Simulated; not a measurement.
# AlPH (quartet): correlated methods under varied settings at scale of all distances = 1.000

What do other methods and options give for AlPH (quartet) at this geometry, and how long do they take?

Program: an electronic-structure code, Gaussian basis. Level of theory: the settings change from run to run. These are calculated values, not measurements.

10 further runs of the same task are left out: 7 that didn't finish, 3 set aside as unsound or not needed.

### Step 1. The geometry

The geometry derives from a PBE0/def2-TZVP stationary point (not a proven minimum). All distances are scaled together.

3 atoms, charge 0, spin multiplicity 4.

Atoms are counted from 1 here; the program's logs count them from 0.

Bond lengths: Al1–P2 2.392 Å, P2–H3 1.430 Å. Angles: Al1–P2–H3 98.4°.

Coordinates:

```
Al    0.00000    0.03484    1.30056
P     0.00000   -0.07364   -1.08866
H     0.00000    1.33037   -1.36055
```

### Step 2. CASCI(9,7)/6-31G

in.yaml

```yaml
crystal:
  periodic: [false, false, false]
  atoms:
    - {symbol: Al, position_ang: [0.000000, 0.034843, 1.300562]}
    - {symbol: P, position_ang: [0.000000, -0.073644, -1.088657]}
    - {symbol: H, position_ang: [0.000000, 1.330368, -1.360548]}
basis:
  gaussian: {orbitals: 6-31G, point_charges: [{charge: -0.50, position_ang: [4.251, 0.632, -0.783]}]}
magnetization: {spin_polarized: false, initial_magnetization: 3}
correlation: {active_space: {window: {electrons: 9, orbitals: 7}, fixed_orbitals: true, states: [{multiplicity: 4, weights: [0.5, 0.5]}]}}
scf: {lower_state_search: full}
output: {forces: true}
```

Run with:

```console
dft run in.yaml --threads 1 --pin off --events-out ev --progress --plain --max-ram 2393MiB
```

The program printed:

```text
Functional definition: HF
  name "HF"
  cite "Fock, Z. Phys. 61, 126 (1930) doi:10.1007/BF01340294"
  parent pbe
  exchange = exact_x
  correlation = 0
560 factors; integrals over basis functions are off by at most 1.2e-7 eV
mean field evaluation 1: about -15865.8997 eV, gradient 6.8e0 eV
mean field evaluation 2: about -15865.9030 eV, gradient 6.8e0 eV
mean field evaluation 4: about -15866.5174 eV, gradient 1.0e0 eV
mean field evaluation 8: about -15866.6237 eV, gradient 1.9e-1 eV
mean field evaluation 16: about -15866.6011 eV, gradient 4.8e-1 eV
mean field evaluation 32: about -15866.6462 eV, gradient 3.8e-2 eV
mean field evaluation 64: about -15866.6245 eV, gradient 6.1e-3 eV
mean field evaluation 96: about -15866.6240 eV, gradient 4.7e-2 eV
mean field evaluation 128: about -15866.6112 eV, gradient 2.1e-1 eV
mean field -15866.62445228 eV, -583.0876938369 hartree, gradient 2.1e-6 eV, S^2 3.750000; 9 other end points of the search recorded, 0 dependent functions left out
reference -15866.62445228 eV, -583.0876938369 hartree; 16, 13 occupied and 12, 15 virtual orbitals, 560 factors
state -15866.74584352 eV, -583.0921548826 hartree
state -15866.07810256 eV, -583.0676158550 hartree
the calculation of the forces begins
Total energy: -15866.41197304 eV, -583.0798853688 hartree
Atom 0 at     0.000000     0.034843     1.300562 Å, force     0.031756     0.032603     0.920253 eV/Å
Atom 1 at     0.000000    -0.073644    -1.088657 Å, force    -0.038478    -0.195895    -0.882915 eV/Å
Atom 2 at     0.000000     1.330368    -1.360548 Å, force     0.045280     0.153927    -0.049517 eV/Å
Dipole moment:     0.119708     0.187877     0.128580 e Å
```

Run time: 1.1 s. Hardware: 1 thread of Arm Neoverse V1, shared host.

From the report: 245 determinants; active occupations (of the averaged states) 2.00, 2.00, 1.98, 1.00, 1.00, 0.51, 0.50.

### Step 3. NEVPT2(5,4)/6-31G

in.yaml

```yaml
crystal:
  periodic: [false, false, false]
  atoms:
    - {symbol: Al, position_ang: [0.000000, 0.034843, 1.300562]}
    - {symbol: P, position_ang: [0.000000, -0.073644, -1.088657]}
    - {symbol: H, position_ang: [0.000000, 1.330368, -1.360548]}
basis:
  gaussian: {orbitals: 6-31G, fitting: {mean_field: def2-universal-jkfit}}
magnetization: {spin_polarized: false, initial_magnetization: 3}
correlation: {method: sc_nevpt2, electrons: valence, active_space: {window: {electrons: 5, orbitals: 4}, states: [{multiplicity: 4, weights: [0.5, 1]}], root: 0}}
output: {forces: true}
```

Launched as before.

The program printed:

```text
Functional definition: HF
  name "HF"
  cite "Fock, Z. Phys. 61, 126 (1930) doi:10.1007/BF01340294"
  parent pbe
  exchange = exact_x
  correlation = 0
274 factors; integrals over basis functions are off by at most 9.1e-2 eV
mean field evaluation 1: about -15865.8147 eV, gradient 6.7e0 eV
mean field evaluation 2: about -15866.3494 eV, gradient 2.5e0 eV
mean field evaluation 4: about -15866.4707 eV, gradient 8.9e-1 eV
mean field evaluation 8: about -15866.5373 eV, gradient 1.7e-6 eV
mean field evaluation 16: about -15866.5120 eV, gradient 1.1e0 eV
mean field evaluation 32: about -15866.3270 eV, gradient 1.5e-6 eV
mean field -15866.53728732 eV, -583.0844905837 hartree, gradient 1.7e-6 eV, S^2 3.750000; 6 other end points of the search recorded, 0 dependent functions left out
reference -15866.53728732 eV, -583.0844905837 hartree; 16, 13 occupied and 12, 15 virtual orbitals, 274 factors
state -15866.46880286 eV, -583.0819738263 hartree
state -15864.78851600 eV, -583.0202244232 hartree
state -15866.46880286 eV, -583.0819738263 hartree; corrected -15868.02535131 eV, -583.1391759268 hartree
state -15864.78851600 eV, -583.0202244232 hartree; corrected -15866.26580217 eV, -583.0745136887 hartree
the calculation of the forces begins
Total energy: -15868.02535131 eV, -583.1391759268 hartree
Atom 0 at     0.000000     0.034843     1.300562 Å, force     0.000000    -0.024763     0.773155 eV/Å
Atom 1 at     0.000000    -0.073644    -1.088657 Å, force    -0.000000    -0.506415    -0.568410 eV/Å
Atom 2 at     0.000000     1.330368    -1.360548 Å, force     0.000000     0.531179    -0.204745 eV/Å
Dipole moment:    -0.000000     0.164727     0.152664 e Å
```

Wall time 0.6 s (1 thread of Arm Neoverse V1, shared host).

From the report: 3 determinants; active occupations (of the averaged states) 1.67, 1.33, 1.00, 1.00.

### Step 4. MP2 on ROHF/6-31G

in.yaml

```yaml
crystal:
  periodic: [false, false, false]
  atoms:
    - {symbol: Al, position_ang: [0.000000, 0.034843, 1.300562]}
    - {symbol: P, position_ang: [0.000000, -0.073644, -1.088657]}
    - {symbol: H, position_ang: [0.000000, 1.330368, -1.360548]}
basis:
  gaussian: {orbitals: 6-31G}
magnetization: {spin_polarized: false, initial_magnetization: 3}
correlation: {method: mp2, electrons: outside_noble_gas}
accuracy: high
scf: {lower_state_search: off}
output: {forces: true}
```

The command is unchanged.

The program printed:

```text
Functional definition: HF
  name "HF"
  cite "Fock, Z. Phys. 61, 126 (1930) doi:10.1007/BF01340294"
  parent pbe
  exchange = exact_x
  correlation = 0
these checks for a lower state are left out or cut short: starts, cluster_reference, orbital_swaps, neighbouring_geometries, increment
586 factors; integrals over basis functions are off by at most 3.7e-9 eV
mean field evaluation 1: about -15865.8096 eV, gradient 6.7e0 eV
mean field evaluation 2: about -15865.8137 eV, gradient 6.7e0 eV
mean field evaluation 4: about -15866.4292 eV, gradient 1.0e0 eV
mean field evaluation 8: about -15866.5373 eV, gradient 1.8e-1 eV
mean field evaluation 16: about -15866.5378 eV, gradient 2.6e-8 eV
mean field -15866.53778788 eV, -583.0845089791 hartree, gradient 2.6e-8 eV, S^2 3.750000; 0 other end points of the search recorded, 0 dependent functions left out
10 core orbitals not correlated: weight in the atoms' cores, before any rotation towards them, 1.000 or more for the frozen orbitals, at most 0.000 for the correlated occupied ones
reference -15866.53778788 eV, -583.0845089791 hartree; 6, 3 occupied and 12, 15 virtual orbitals, 586 factors
second order -1.52655023 eV of doubles, -0.04447392 eV of singles
the calculation of the forces begins
Total energy: -15868.10881203 eV, -583.1422430518 hartree
Atom 0 at     0.000000     0.034843     1.300562 Å, force     0.000000    -0.015933     0.945205 eV/Å
Atom 1 at     0.000000    -0.073644    -1.088657 Å, force     0.000000    -0.540435    -0.737314 eV/Å
Atom 2 at     0.000000     1.330368    -1.360548 Å, force    -0.000000     0.556367    -0.207891 eV/Å
Dipole moment:     0.000000     0.158951     0.127380 e Å
Checks for a lower state left out: starts, cluster_reference, orbital_swaps, neighbouring_geometries, increment
```

Run time: 0.84 s. Hardware: 1 thread of Arm Neoverse V1, shared host.

### Step 5. MRCISD+Q(relaxed)(5,5)/6-31G

Edit in.yaml of step 4 so:

```diff
@@ -9,5 +9,2 @@
 magnetization: {spin_polarized: false, initial_magnetization: 3}
-correlation: {method: mp2, electrons: outside_noble_gas}
-accuracy: high
-scf: {lower_state_search: off}
-output: {forces: true}
+correlation: {method: fic_mrcisd_q_relaxed, electrons: valence, active_space: {window: {electrons: 5, orbitals: 5}}}
```

Launched as before.

The program printed:

```text
Functional definition: HF
  name "HF"
  cite "Fock, Z. Phys. 61, 126 (1930) doi:10.1007/BF01340294"
  parent pbe
  exchange = exact_x
  correlation = 0
310 factors; integrals over basis functions are off by at most 2.5e-4 eV
mean field evaluation 1: about -15865.8105 eV, gradient 6.7e0 eV
mean field evaluation 2: about -15865.8139 eV, gradient 6.7e0 eV
mean field evaluation 4: about -15866.4290 eV, gradient 1.0e0 eV
mean field evaluation 8: about -15866.5372 eV, gradient 1.8e-1 eV
mean field evaluation 16: about -15866.3478 eV, gradient 5.8e-1 eV
mean field evaluation 32: about -15866.5483 eV, gradient 8.4e-2 eV
mean field -15866.53765367 eV, -583.0845040467 hartree, gradient 1.2e-6 eV, S^2 3.750000; 6 other end points of the search recorded, 0 dependent functions left out
reference -15866.53765367 eV, -583.0845040467 hartree; 16, 13 occupied and 12, 15 virtual orbitals, 310 factors
state -15867.03320913 eV, -583.1027153740 hartree
contracted CI cycle   1: correlation 0.00000000 eV, 0.0000000000 hartree, residual 7.19e0 eV
contracted CI cycle   2: correlation -1.47424076 eV, -0.0541773487 hartree, residual 1.73e0 eV
contracted CI cycle   3: correlation -1.58661904 eV, -0.0583071743 hartree, residual 7.60e-1 eV
contracted CI cycle   4: correlation -1.60879239 eV, -0.0591220299 hartree, residual 3.99e-1 eV
contracted CI cycle   5: correlation -1.61525459 eV, -0.0593595111 hartree, residual 2.23e-1 eV
contracted CI cycle   6: correlation -1.61720836 eV, -0.0594313110 hartree, residual 1.25e-1 eV
contracted CI cycle   7: correlation -1.61772654 eV, -0.0594503537 hartree, residual 5.63e-2 eV
contracted CI cycle   8: correlation -1.61783761 eV, -0.0594544357 hartree, residual 2.55e-2 eV
contracted CI cycle   9: correlation -1.61786226 eV, -0.0594553416 hartree, residual 1.26e-2 eV
contracted CI cycle  10: correlation -1.61786788 eV, -0.0594555480 hartree, residual 5.87e-3 eV
contracted CI cycle  11: correlation -1.61786909 eV, -0.0594555925 hartree, residual 2.56e-3 eV
contracted CI cycle  12: correlation -1.61786930 eV, -0.0594556000 hartree, residual 1.05e-3 eV
state -15867.03320913 eV, -583.1027153740 hartree; corrected -15868.78023766 eV, -583.1669174883 hartree
Total energy: -15868.78023766 eV, -583.1669174883 hartree
```

It took 1.6 s on 1 thread of Arm Neoverse V1, shared host.

From the report: 17 determinants; active occupations 1.97, 1.00, 1.00, 1.00, 0.03.

### Step 6. BCCD on UHF/def2-SVPD

in.yaml

```yaml
crystal:
  periodic: [false, false, false]
  atoms:
    - {symbol: Al, position_ang: [0.000000, 0.034843, 1.300562]}
    - {symbol: P, position_ang: [0.000000, -0.073644, -1.088657]}
    - {symbol: H, position_ang: [0.000000, 1.330368, -1.360548]}
basis:
  gaussian: {orbitals: def2-SVPD}
magnetization: {spin_polarized: true, initial_magnetization: 3}
correlation: {method: bccd, electrons: outside_noble_gas}
scf: {lower_state_search: off}
```

The command is unchanged.

The program printed:

```text
Functional definition: HF
  name "HF"
  cite "Fock, Z. Phys. 61, 126 (1930) doi:10.1007/BF01340294"
  parent pbe
  exchange = exact_x
  correlation = 0
these checks for a lower state are left out or cut short: stability, starts, cluster_reference, orbital_swaps, neighbouring_geometries, increment
508 factors; integrals over basis functions are off by at most 1.2e-3 eV
mean field evaluation 1: about -15862.5012 eV, gradient 6.5e0 eV
mean field evaluation 2: about -15862.5090 eV, gradient 6.5e0 eV
mean field evaluation 4: about -15863.4306 eV, gradient 1.3e0 eV
mean field evaluation 8: about -15863.5835 eV, gradient 2.9e-1 eV
mean field evaluation 16: about -15863.5910 eV, gradient 2.3e-6 eV
mean field -15863.59097853 eV, -582.9762157328 hartree, gradient 2.3e-6 eV, S^2 3.780626; 0 other end points of the search recorded, 0 dependent functions left out
10 core orbitals not correlated: weight in the atoms' cores, before any rotation towards them, 1.000 or more for the frozen orbitals, at most 0.000 for the correlated occupied ones
reference -15863.59097853 eV, -582.9762157328 hartree; 6, 3 occupied and 40, 43 virtual orbitals, 508 factors
second order -3.56792702 eV of doubles, -0.00000000 eV of singles
cycle   1  -4.15939973 eV  change   -5.9e-1 eV  update   7.5e-2
cycle   2  -4.40180792 eV  change   -2.4e-1 eV  update   3.7e-2
cycle   3  -4.43048112 eV  change   -2.9e-2 eV  update   1.9e-2
cycle   4  -4.42698730 eV  change    3.5e-3 eV  update   1.0e-2
cycle   5  -4.42925416 eV  change   -2.3e-3 eV  update   6.0e-3
cycle   6  -4.42930052 eV  change   -4.6e-5 eV  update   2.9e-3
cycle   7  -4.43089569 eV  change   -1.6e-3 eV  update   1.3e-3
cycle   8  -4.43124734 eV  change   -3.5e-4 eV  update   5.2e-4
cycle   9  -4.43106197 eV  change    1.9e-4 eV  update   1.9e-4
cycle  10  -4.43113259 eV  change   -7.1e-5 eV  update   8.4e-5
cycle  11  -4.43114836 eV  change   -1.6e-5 eV  update   3.8e-5
cycle  12  -4.43114639 eV  change    2.0e-6 eV  update   1.5e-5
cycle  13  -4.43113728 eV  change    9.1e-6 eV  update   6.4e-6
cycle  14  -4.43113369 eV  change    3.6e-6 eV  update   2.8e-6
Total energy: -15868.02211222 eV, -583.1390568922 hartree
Checks for a lower state left out: stability, starts, cluster_reference, orbital_swaps, neighbouring_geometries, increment
```

Wall time 1.2 s (1 thread of Arm Neoverse V1, shared host).

From the report: ⟨S²⟩ of the determinant 3.781 (pure quartet: 3.75); correlation -4.4311 eV; largest double amplitude 0.05.

### Step 7. CCSD(T) on ROHF/def2-mTZVP

in.yaml

```yaml
crystal:
  periodic: [false, false, false]
  atoms:
    - {symbol: Al, position_ang: [0.000000, 0.034843, 1.300562]}
    - {symbol: P, position_ang: [0.000000, -0.073644, -1.088657]}
    - {symbol: H, position_ang: [0.000000, 1.330368, -1.360548]}
basis:
  gaussian: {orbitals: def2-mTZVP}
magnetization: {spin_polarized: false, initial_magnetization: 3}
correlation: {method: ccsd_t, electrons: outside_noble_gas}
```

Launched as before.

The program printed:

```text
Functional definition: HF
  name "HF"
  cite "Fock, Z. Phys. 61, 126 (1930) doi:10.1007/BF01340294"
  parent pbe
  exchange = exact_x
  correlation = 0
402 factors; integrals over basis functions are off by at most 8.7e-4 eV
mean field evaluation 1: about -15867.4779 eV, gradient 7.1e0 eV
mean field evaluation 2: about -15867.5604 eV, gradient 7.2e0 eV
mean field evaluation 4: about -15868.2591 eV, gradient 1.2e0 eV
mean field evaluation 8: about -15868.3532 eV, gradient 6.5e-1 eV
mean field evaluation 16: about -15868.3904 eV, gradient 1.3e-6 eV
mean field evaluation 32: about -15868.3904 eV, gradient 8.1e-3 eV
mean field evaluation 64: about -15868.3871 eV, gradient 5.2e-1 eV
mean field evaluation 96: about -15868.1622 eV, gradient 1.8e-1 eV
mean field evaluation 128: about -15864.9667 eV, gradient 5.1e-1 eV
mean field evaluation 160: about -15865.4425 eV, gradient 4.7e-1 eV
mean field evaluation 192: about -15864.6577 eV, gradient 3.3e-2 eV
mean field evaluation 224: about -15866.1335 eV, gradient 3.3e0 eV
mean field evaluation 256: about -15864.8821 eV, gradient 6.3e0 eV
mean field evaluation 288: about -15864.9111 eV, gradient 3.2e0 eV
mean field evaluation 320: about -15865.4415 eV, gradient 3.7e-3 eV
mean field evaluation 352: about -15864.6577 eV, gradient 4.8e-2 eV
mean field evaluation 384: about -15866.5271 eV, gradient 3.2e-1 eV
mean field evaluation 416: about -15865.9317 eV, gradient 7.7e-1 eV
mean field evaluation 448: about -15865.4415 eV, gradient 2.9e-4 eV
mean field -15868.39037310 eV, -583.1525902300 hartree, gradient 2.2e-6 eV, S^2 3.750000; 11 other end points of the search recorded, 0 dependent functions left out
mean field evaluation 480: about -15868.3689 eV, gradient 3.1e-1 eV
determinant -15868.39037310 eV, -583.1525902300 hartree, with singles and doubles -15872.27661042 eV, -583.2954068174 hartree
determinant -15868.16275928 eV, -583.1442255765 hartree, with singles and doubles -15872.02453040 eV, -583.2861430477 hartree
determinant -15866.52834479 eV, -583.0841619518 hartree, with singles and doubles -15870.25342746 eV, -583.2210562151 hartree
determinant -15865.94115610 eV, -583.0625831654 hartree, with singles and doubles -15869.57805191 eV, -583.1962366215 hartree
determinant -15865.44151703 eV, -583.0442217684 hartree, with singles and doubles -15869.66691020 eV, -583.1995021034 hartree
determinant -15864.96871269 eV, -583.0268465294 hartree, with singles and doubles -15869.30132250 eV, -583.1860670031 hartree
determinant -15868.39037310 eV, -583.1525902300 hartree, with singles and doubles -15872.27782181 eV, -583.2954513352 hartree
determinant -15868.16275928 eV, -583.1442255765 hartree, with singles and doubles -15872.02507184 eV, -583.2861629451 hartree
10 core orbitals not correlated: weight in the atoms' cores, before any rotation towards them, 1.000 or more for the frozen orbitals, at most 0.000 for the correlated occupied ones
reference -15868.39037310 eV, -583.1525902300 hartree; 6, 3 occupied and 31, 34 virtual orbitals, 402 factors
second order -3.03156018 eV of doubles, -0.07982474 eV of singles
cycle   1  -3.88744921 eV  change   -4.9e-7 eV  update   1.5e-6
perturbative correction -0.14297679 eV, -0.0052543002 hartree
Total energy: -15872.42079909 eV, -583.3007056534 hartree
```

Wall time 4.7 s (1 thread of Arm Neoverse V1, shared host).

From the report: correlation -4.0304 eV; T1 0.042; largest double amplitude 0.06.

### Step 8. NEVPT4(SD)(7,6)/6-31G

Edit in.yaml of step 7 so:

```diff
@@ -7,4 +7,4 @@
 basis:
-  gaussian: {orbitals: def2-mTZVP}
+  gaussian: {orbitals: 6-31G}
 magnetization: {spin_polarized: false, initial_magnetization: 3}
-correlation: {method: ccsd_t, electrons: outside_noble_gas}
+correlation: {method: fic_nevpt4_sd, electrons: outside_noble_gas, active_space: {window: {electrons: 7, orbitals: 6}, states: [{multiplicity: 4, weights: [1, 1, 1]}]}}
```

Launched as before.

The program printed:

```text
Functional definition: HF
  name "HF"
  cite "Fock, Z. Phys. 61, 126 (1930) doi:10.1007/BF01340294"
  parent pbe
  exchange = exact_x
  correlation = 0
560 factors; integrals over basis functions are off by at most 1.2e-7 eV
mean field evaluation 1: about -15865.8104 eV, gradient 6.7e0 eV
mean field evaluation 2: about -15865.8139 eV, gradient 6.7e0 eV
mean field evaluation 4: about -15866.4291 eV, gradient 1.0e0 eV
mean field evaluation 8: about -15866.5373 eV, gradient 1.8e-1 eV
mean field evaluation 16: about -15866.3477 eV, gradient 5.8e-1 eV
mean field evaluation 32: about -15866.5483 eV, gradient 8.4e-2 eV
mean field -15866.53778785 eV, -583.0845089779 hartree, gradient 1.1e-6 eV, S^2 3.750000; 6 other end points of the search recorded, 0 dependent functions left out
reference -15866.53778785 eV, -583.0845089779 hartree; 16, 13 occupied and 12, 15 virtual orbitals, 560 factors
state -15866.70600813 eV, -583.0906909593 hartree
state -15866.44329316 eV, -583.0810363620 hartree
state -15865.03988838 eV, -583.0294621876 hartree
state -15866.70600813 eV, -583.0906909593 hartree; corrected -15868.64470034 eV, -583.1619365837 hartree
state -15866.44329316 eV, -583.0810363620 hartree; corrected -15868.39304859 eV, -583.1526885527 hartree
state -15865.03988838 eV, -583.0294621876 hartree; corrected -15866.90518455 eV, -583.0980105576 hartree
Total energy: -15867.98097783 eV, -583.1375452313 hartree
```

It took 1.4 s on 1 thread of Arm Neoverse V1, shared host.

From the report: 46 determinants; active occupations (of the averaged states) 1.99, 1.68, 1.30, 0.98, 0.67, 0.38.

[end of part 1 of 2]
